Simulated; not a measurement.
GaSb:
```xyz
2
Lattice="0.0000 3.0560 3.0560 3.0560 0.0000 3.0560 3.0560 3.0560 0.0000" Properties=species:S:1:pos:R:3 pbc="T T T"
Ga     0.0000     0.0000     0.0000
Sb     1.5280     1.5280     1.5280
```

Relaxed with PBEsol. Special points in fractions of this cell's reciprocal vectors: Γ (0.000, 0.000, 0.000); X (0.500, 0.000, 0.500); U (0.625, 0.250, 0.625); K (0.375, 0.375, 0.750); L (0.500, 0.500, 0.500); W (0.500, 0.250, 0.750).

### Question
List the band energies nearest the Fermi level at these points for PBEsol in a plane-wave PAW code.

### Answer
In eV from the Fermi level; about four levels below and three above (degenerate sets whole), none deeper than 8.9 eV; points with the same levels are listed once.

```tsv
k	below	above
Γ	-0.02 -0.02 -0.02 -0.02	2.75 2.75 2.75
X	-6.85 -2.61 -2.61	0.82 1.14 8.69 8.69
U	-6.67 -3.67 -2.23	1.32 3.81 6.56
L	-6.42 -1.18 -1.18	0.33 3.71 3.71
W	-6.71 -3.41 -3.19	3.65 4.23 4.36
```

Space group F-43m (zinc blende). Symmetry was held in the PBEsol relaxation. The measured gap is 0.84 eV (E0, Γ; static lattice; as given in arXiv:2302.06325), which this level misses. The Fermi level of a semimetal is unsure by some 0.05 eV on such meshes. Spin–orbit coupling is left out wherever it is not named.

Potentials: the earlier of the program's two PAW sets. The files were generated under PBE; for other functionals the program regenerates the frozen cores, and for LDA and PBEsol the local potential too.
